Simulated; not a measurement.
With LDA (plane waves, PAW), Sr$_{3}$SbN in the anti-perovskite structure (Pm-3m) relaxes to a = 5.072 Å. Sb has 12 nearest neighbours from 3.59 Å (cuboctahedral); N has 6 nearest neighbours from 2.54 Å (octahedral). Against the elements it lies at -1.10 eV/atom, with no fitted shifts.

The Kohn–Sham gap is 0.10 eV (direct). The valence maximum lies at Γ and the conduction minimum at Γ.

An equation-of-state fit gives a bulk modulus of 55.0 GPa. The relaxed-ion elastic constants in GPa are C11 = 122, C12 = 21.8, C44 = 40.4. The elastic constants imply a Debye temperature near 326 K. Without the LO–TO term the highest mode at Γ lies at 243 cm⁻¹.

Measured, for comparison: gap (eV) 1.15 [temperature not stated; phase assumed; as given in arXiv:2404.16494] against 0.10 (no spin–orbit coupling). The calculation is for a static lattice.

The workflow started from a Materials Project entry (that database holds measured and hypothetical structures alike); the Crystallography Open Database copy checked does not list it. Whether it is the stable phase at ambient conditions was not checked. Symmetry was held in the LDA relaxation; its stability against distortions is not shown here. The references are the lowest solids computed at this level, not always the standard phases (solids in place of the gases). Spin–orbit coupling is left out wherever it is not named.

Potentials: the later of the program's two PAW sets.
